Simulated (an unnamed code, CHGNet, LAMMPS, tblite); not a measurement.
## Lattice constant a of zinc-blende ZnSe: levels of theory against measurement

Reference value: 5.668 Å (measured, room temperature, not corrected to a static lattice; as tabulated in Albrecht et al. (1997), arXiv:cond-mat/9706128).

```csv
level (code),value (Å)
"ionic model grunwald2012 (rigid ions, LAMMPS)",5.854
GFN2-xTB (tblite),5.890
CHGNet 0.3.0,5.743
LDA (unnamed code),5.567
PBE (unnamed code),[?]
rVV10 (unnamed code),5.750
r²SCAN+rVV10 (unnamed code),5.640
HSE06 (unnamed code),[?]
Hartree–Fock (unnamed code),[?]
```

Q: Complete the blanks.

A: 
- PBE (unnamed code), value (Å): 5.733
- HSE06 (unnamed code), value (Å): 5.701
- Hartree–Fock (unnamed code), value (Å): 5.868

Differences against the reference: ionic model grunwald2012 +3.28 %, GFN2-xTB +3.92 %, CHGNet 0.3.0 +1.32 %, LDA -1.78 %, PBE +1.15 %, rVV10 +1.45 %, r²SCAN+rVV10 -0.49 %, HSE06 +0.58 %, Hartree–Fock +3.53 %.

Leaving aside ionic model grunwald2012 (its Zn parameters come from a fit for CdS and ZnS and its Se parameters from a set for CdSe, joined by mixing rules, so it is used here outside its fit): The reference is not for a static lattice or low temperature, so close values are not ranked against it. Off by more than 1.25 %, or 1.75 % on the side where a correction would as a rule narrow the miss (bounds picked here): GFN2-xTB (+3.92 %), Hartree–Fock (+3.53 %), LDA (-1.78 %), rVV10 (+1.45 %), CHGNet 0.3.0 (+1.32 %).

The measured value isn't corrected to a static lattice, so vibrations enter the comparison. A static lattice is as a rule a little smaller than the measured one.  GFN2-xTB: the method was fitted mainly to molecules. GFN2-xTB: the run uses a supercell at the zone centre in place of a k mesh. Hartree–Fock: the cell's volume is over a tenth larger than the measured one, in the same zinc-blende structure. Cutoffs and k meshes differ between the levels. The unnamed code's density-functional and Hartree–Fock values are scalar-relativistic unless marked +SOC, with PAW data made under PBE.

Empirical potentials (ionic model grunwald2012) are fitted to chosen data: where that held the value shown, agreement is built in, and what lay outside the fit can be far off. Machine-learned potentials (CHGNet 0.3.0) are trained on DFT data: a solid inside that data is no test of them.

Differences are worked out from the printed values.
